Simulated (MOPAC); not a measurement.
Job for MOPAC: PM6 on C3H8 (a complex), monomers drawn apart or pushed together.

```
PM6 1SCF PRECISE CHARGE=0 THREADS=1
C3H8

C      0.01115426 1    -0.01386974 1    -0.44916871 1
H      0.57465502 1     0.14076704 1     0.46940554 1
H      0.58796746 1     0.34760544 1    -1.29957537 1
H     -0.19266256 1    -1.07662218 1    -0.57515471 1
H     -0.93059133 1     0.53087423 1    -0.39220906 1
C     -0.51989257 1     0.01717617 1     2.95603298 1
C      0.50581928 1     0.00248013 1     3.79406733 1
H     -0.91025950 1    -0.89234748 1     2.51606807 1
H     -1.01065804 1     0.94005177 1     2.67171913 1
H      0.89672843 1     0.91286578 1     4.23230805 1
H      0.99715908 1    -0.92068904 1     4.07688450 1
```

The log:

```
*******************************************************************************
 **                                                                           **
 **                              MOPAC v23.2.5                                **
 **                                                                           **
 *******************************************************************************
 ** MOPAC's Digital Object Identifier: https://doi.org/10.5281/zenodo.6511958 **
 **                                                                           **
 ** Please cite the open-source release paper for use of this MOPAC version:  **
 ** J. E. Moussa and J. J. P. Stewart (2026)                                  **
 ** MOPAC: An open-source semiempirical molecular orbital program             **
 ** J. Open Source Softw., 11(119), 8025, https://doi.org/10.21105/joss.08025 **
 *******************************************************************************

                              PM6 CALCULATION RESULTS

 *******************************************************************************
 *  PM6        - The PM6 Hamiltonian to be used
 *
 *
 *
 *                 CHARGE ON SYSTEM = 0
 *
 *
 *
 *  PRECISE    - TIGHTER CRITERIA TO BE USED
 *  1SCF       - DO 1 SCF AND THEN STOP
 *  THREADS=1  - MULTI-THREADING NOT USED
 *  T=         - A TIME OF 172800.0 SECONDS REQUESTED
 *  DUMP=N     - RESTART FILE WRITTEN EVERY 7200.0 SECONDS REQUESTED
 *******************************************************************************
PM6 1SCF PRECISE CHARGE=0 THREADS=1
 C3H8

   ATOM   CHEMICAL          X               Y               Z
  NUMBER   SYMBOL      (ANGSTROMS)     (ANGSTROMS)     (ANGSTROMS)

     1       C          0.01115426  *  -0.01386974  *  -0.44916871  *
     2       H          0.57465502  *   0.14076704  *   0.46940554  *
     3       H          0.58796746  *   0.34760544  *  -1.29957537  *
     4       H         -0.19266256  *  -1.07662218  *  -0.57515471  *
     5       H         -0.93059133  *   0.53087423  *  -0.39220906  *
     6       C         -0.51989257  *   0.01717617  *   2.95603298  *
     7       C          0.50581928  *   0.00248013  *   3.79406733  *
     8       H         -0.91025950  *  -0.89234748  *   2.51606807  *
     9       H         -1.01065804  *   0.94005177  *   2.67171913  *
    10       H          0.89672843  *   0.91286578  *   4.23230805  *
    11       H          0.99715908  *  -0.92068904  *   4.07688450  *



          CARTESIAN COORDINATES

    NO.       ATOM           X           Y           Z

     1         C          0.0112     -0.0139     -0.4492
     2         H          0.5747      0.1408      0.4694
     3         H          0.5880      0.3476     -1.2996
     4         H         -0.1927     -1.0766     -0.5752
     5         H         -0.9306      0.5309     -0.3922
     6         C         -0.5199      0.0172      2.9560
     7         C          0.5058      0.0025      3.7941
     8         H         -0.9103     -0.8923      2.5161
     9         H         -1.0107      0.9401      2.6717
    10         H          0.8967      0.9129      4.2323
    11         H          0.9972     -0.9207      4.0769

 General Reference for PM6:
 "Optimization of Parameters for Semiempirical Methods V: Modification of NDDO Approximations
 and Application to 70 Elements", J. J. P. Stewart, J. Mol. Mod., 13, 1173-1213 (2007)
 URL: https://link.springer.com/article/10.1007/s00894-007-0233-4

           Empirical Formula: C3 H8  =    11 atoms



      MOLECULAR POINT GROUP   :   C1


      RHF CALCULATION, NO. OF DOUBLY OCCUPIED LEVELS = 10


 -------------------------------------------------------------------------------
 PM6 1SCF PRECISE CHARGE=0 THREADS=1
 C3H8



     1SCF WAS SPECIFIED, SO BFGS WAS NOT USED
     SCF FIELD WAS ACHIEVED


                              PM6 CALCULATION
                                                       MOPAC v23.2.5 Linux




          FINAL HEAT OF FORMATION =          3.63401 KCAL/MOL =      15.20472 KJ/MOL


          COSMO AREA              =        115.28 SQUARE ANGSTROMS
          COSMO VOLUME            =         94.56 CUBIC ANGSTROMS

          IONIZATION POTENTIAL    =         10.682961 EV
          HOMO LUMO ENERGIES (EV) =        -10.683  1.156
          NO. OF FILLED LEVELS    =         10
          MOLECULAR WEIGHT        =         44.0962         POINT GROUP:  C1

          MOLECULAR DIMENSIONS (Angstroms)

            Atom       Atom       Distance
            H    10    H     3     5.56925
            H    11    H     9     2.78039
            H     8    H     3     2.34869


          SCF CALCULATIONS        =          1





   ATOM   CHEMICAL          X               Y               Z
  NUMBER   SYMBOL      (ANGSTROMS)     (ANGSTROMS)     (ANGSTROMS)

     1       C          0.01115426  *  -0.01386974  *  -0.44916871  *
     2       H          0.57465502  *   0.14076704  *   0.46940554  *
     3       H          0.58796746  *   0.34760544  *  -1.29957537  *
     4       H         -0.19266256  *  -1.07662218  *  -0.57515471  *
     5       H         -0.93059133  *   0.53087423  *  -0.39220906  *
     6       C         -0.51989257  *   0.01717617  *   2.95603298  *
     7       C          0.50581928  *   0.00248013  *   3.79406733  *
     8       H         -0.91025950  *  -0.89234748  *   2.51606807  *
     9       H         -1.01065804  *   0.94005177  *   2.67171913  *
    10       H          0.89672843  *   0.91286578  *   4.23230805  *
    11       H          0.99715908  *  -0.92068904  *   4.07688450  *

                             CARTESIAN COORDINATES

   1    C        0.011154260    -0.013869740    -0.449168710
   2    H        0.574655020     0.140767040     0.469405540
   3    H        0.587967460     0.347605440    -1.299575370
   4    H       -0.192662560    -1.076622180    -0.575154710
   5    H       -0.930591330     0.530874230    -0.392209060
   6    C       -0.519892570     0.017176170     2.956032980
   7    C        0.505819280     0.002480130     3.794067330
   8    H       -0.910259500    -0.892347480     2.516068070
   9    H       -1.010658040     0.940051770     2.671719130
  10    H        0.896728430     0.912865780     4.232308050
  11    H        0.997159080    -0.920689040     4.076884500


           Empirical Formula: C3 H8  =    11 atoms



      MOLECULAR POINT GROUP   :   C1


                  EIGENVALUES
 -26.98102 -25.05015 -20.41498 -16.20256 -14.30871 -13.61287 -13.60062 -13.58353
 -12.12862 -10.68296   1.15636   5.52646   5.64929   6.01746   6.02468   6.06985
   6.34631   6.42243   6.53195   7.26180


              NET ATOMIC CHARGES AND DIPOLE CONTRIBUTIONS

  ATOM NO.   TYPE          CHARGE      No. of ELECS.   s-Pop       p-Pop
    1          C          -0.657392        4.6574     1.07985     3.57754
    2          H           0.168777        0.8312     0.83122
    3          H           0.163327        0.8367     0.83667
    4          H           0.162691        0.8373     0.83731
    5          H           0.162447        0.8376     0.83755
    6          C          -0.288536        4.2885     1.11933     3.16921
    7          C          -0.292034        4.2920     1.11901     3.17302
    8          H           0.146050        0.8539     0.85395
    9          H           0.144936        0.8551     0.85506
   10          H           0.144824        0.8552     0.85518
   11          H           0.144909        0.8551     0.85509
 DIPOLE           X         Y         Z       TOTAL
 POINT-CHG.     0.002    -0.001     0.012     0.012
 HYBRID        -0.005    -0.001    -0.007     0.009
 SUM           -0.003    -0.002     0.004     0.006


          ATOMIC ORBITAL ELECTRON POPULATIONS

     Atom    s        px        py        pz
    1  C   1.07985   1.19252   1.19087   1.19415
    2  H   0.83122
    3  H   0.83667
    4  H   0.83731
    5  H   0.83755
    6  C   1.11933   1.02275   1.13200   1.01445
    7  C   1.11901   1.02467   1.13124   1.01710
    8  H   0.85395
    9  H   0.85506
   10  H   0.85518
   11  H   0.85509

 **********************
 *                    *
 * JOB ENDED NORMALLY *
 *                    *
 **********************




 == MOPAC DONE ==
```

The run finished.

Cost: about 0.020 core-seconds (a rough figure).
